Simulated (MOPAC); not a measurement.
Input for MOPAC: PM7 on C2H6 (SMILES CC).

```
PM7 1SCF PRECISE CHARGE=0 THREADS=1
C2H6

C     -0.72826133 1    -0.11053631 1     3.95544174 1
C      0.75180312 1    -0.27026166 1     4.28909139 1
H     -1.06961206 1    -0.89413996 1     3.27611892 1
H     -0.92668334 1     0.85110454 1     3.47802380 1
H     -1.34643699 1    -0.16372294 1     4.85373070 1
H      0.94871659 1    -1.23124920 1     4.76827876 1
H      1.09185237 1     0.51354220 1     4.96871608 1
H      1.36956069 1    -0.21772359 1     3.39081475 1
```

Output:

```
*******************************************************************************
 **                                                                           **
 **                              MOPAC v23.2.5                                **
 **                                                                           **
 *******************************************************************************
 ** MOPAC's Digital Object Identifier: https://doi.org/10.5281/zenodo.6511958 **
 **                                                                           **
 ** Please cite the open-source release paper for use of this MOPAC version:  **
 ** J. E. Moussa and J. J. P. Stewart (2026)                                  **
 ** MOPAC: An open-source semiempirical molecular orbital program             **
 ** J. Open Source Softw., 11(119), 8025, https://doi.org/10.21105/joss.08025 **
 *******************************************************************************

                              PM7 CALCULATION RESULTS

 *******************************************************************************
 *  PM7        - The PM7 Hamiltonian to be used
 *
 *
 *
 *                 CHARGE ON SYSTEM = 0
 *
 *
 *
 *  PRECISE    - TIGHTER CRITERIA TO BE USED
 *  1SCF       - DO 1 SCF AND THEN STOP
 *  THREADS=1  - MULTI-THREADING NOT USED
 *  T=         - A TIME OF 172800.0 SECONDS REQUESTED
 *  DUMP=N     - RESTART FILE WRITTEN EVERY 7200.0 SECONDS REQUESTED
 *******************************************************************************
PM7 1SCF PRECISE CHARGE=0 THREADS=1
 C2H6

   ATOM   CHEMICAL          X               Y               Z
  NUMBER   SYMBOL      (ANGSTROMS)     (ANGSTROMS)     (ANGSTROMS)

     1       C         -0.72826133  *  -0.11053631  *   3.95544174  *
     2       C          0.75180312  *  -0.27026166  *   4.28909139  *
     3       H         -1.06961206  *  -0.89413996  *   3.27611892  *
     4       H         -0.92668334  *   0.85110454  *   3.47802380  *
     5       H         -1.34643699  *  -0.16372294  *   4.85373070  *
     6       H          0.94871659  *  -1.23124920  *   4.76827876  *
     7       H          1.09185237  *   0.51354220  *   4.96871608  *
     8       H          1.36956069  *  -0.21772359  *   3.39081475  *



          CARTESIAN COORDINATES

    NO.       ATOM           X           Y           Z

     1         C         -0.7283     -0.1105      3.9554
     2         C          0.7518     -0.2703      4.2891
     3         H         -1.0696     -0.8941      3.2761
     4         H         -0.9267      0.8511      3.4780
     5         H         -1.3464     -0.1637      4.8537
     6         H          0.9487     -1.2312      4.7683
     7         H          1.0919      0.5135      4.9687
     8         H          1.3696     -0.2177      3.3908

 General Reference for PM7:
 "Optimization of Parameters for Semiempirical Methods VI: More Modifications to the
 NDDO Approximations and Re-optimization of Parameters", J. J. P. Stewart, J. Mol. Mod., 1:32, 19 (2013)
 https://link.springer.com/article/10.1007/s00894-012-1667-x

           Empirical Formula: C2 H6  =     8 atoms



      MOLECULAR POINT GROUP   :   D3d


      RHF CALCULATION, NO. OF DOUBLY OCCUPIED LEVELS = 7


 -------------------------------------------------------------------------------
 PM7 1SCF PRECISE CHARGE=0 THREADS=1
 C2H6



     1SCF WAS SPECIFIED, SO BFGS WAS NOT USED
     SCF FIELD WAS ACHIEVED


                              PM7 CALCULATION
                                                       MOPAC v23.2.5 Linux




          FINAL HEAT OF FORMATION =        -18.16308 KCAL/MOL =     -75.99431 KJ/MOL


          COSMO AREA              =         76.07 SQUARE ANGSTROMS
          COSMO VOLUME            =         57.52 CUBIC ANGSTROMS

          IONIZATION POTENTIAL    =         11.995721 EV
          HOMO LUMO ENERGIES (EV) =        -11.996  4.485
          NO. OF FILLED LEVELS    =          7
          MOLECULAR WEIGHT        =         30.0694         POINT GROUP:  D3d

          MOLECULAR DIMENSIONS (Angstroms)

            Atom       Atom       Distance
            H     8    H     5     3.08540
            H     7    H     3     2.89165
            H     4    H     6     2.79441


          SCF CALCULATIONS        =          1





   ATOM   CHEMICAL          X               Y               Z
  NUMBER   SYMBOL      (ANGSTROMS)     (ANGSTROMS)     (ANGSTROMS)

     1       C         -0.72826133  *  -0.11053631  *   3.95544174  *
     2       C          0.75180312  *  -0.27026166  *   4.28909139  *
     3       H         -1.06961206  *  -0.89413996  *   3.27611892  *
     4       H         -0.92668334  *   0.85110454  *   3.47802380  *
     5       H         -1.34643699  *  -0.16372294  *   4.85373070  *
     6       H          0.94871659  *  -1.23124920  *   4.76827876  *
     7       H          1.09185237  *   0.51354220  *   4.96871608  *
     8       H          1.36956069  *  -0.21772359  *   3.39081475  *

                             CARTESIAN COORDINATES

   1    C       -0.728261330    -0.110536310     3.955441740
   2    C        0.751803120    -0.270261660     4.289091390
   3    H       -1.069612060    -0.894139960     3.276118920
   4    H       -0.926683340     0.851104540     3.478023800
   5    H       -1.346436990    -0.163722940     4.853730700
   6    H        0.948716590    -1.231249200     4.768278760
   7    H        1.091852370     0.513542200     4.968716080
   8    H        1.369560690    -0.217723590     3.390814750


           Empirical Formula: C2 H6  =     8 atoms



      MOLECULAR POINT GROUP   :   D3d


                  EIGENVALUES
 -27.19330 -21.44422 -15.13437 -15.12600 -13.17421 -12.00204 -11.99572   4.48478
   5.64092   5.64371   6.15425   6.15693   7.00829   7.13789


              NET ATOMIC CHARGES AND DIPOLE CONTRIBUTIONS

  ATOM NO.   TYPE          CHARGE      No. of ELECS.   s-Pop       p-Pop
    1          C          -0.418592        4.4186     1.04618     3.37241
    2          C          -0.418429        4.4184     1.04617     3.37226
    3          H           0.139531        0.8605     0.86047
    4          H           0.139525        0.8605     0.86048
    5          H           0.139424        0.8606     0.86058
    6          H           0.139522        0.8605     0.86048
    7          H           0.139518        0.8605     0.86048
    8          H           0.139501        0.8605     0.86050
 DIPOLE           X         Y         Z       TOTAL
 POINT-CHG.    -0.001     0.000     0.001     0.002
 HYBRID        -0.001     0.000     0.001     0.001
 SUM           -0.002     0.000     0.002     0.003


          ATOMIC ORBITAL ELECTRON POPULATIONS

     Atom    s        px        py        pz
    1  C   1.04618   1.03962   1.16861   1.16419
    2  C   1.04617   1.03969   1.16872   1.16385
    3  H   0.86047
    4  H   0.86048
    5  H   0.86058
    6  H   0.86048
    7  H   0.86048
    8  H   0.86050

 **********************
 *                    *
 * JOB ENDED NORMALLY *
 *                    *
 **********************




 == MOPAC DONE ==
```

The run finished.

Cost: about 0.03 core-seconds (a rough figure).
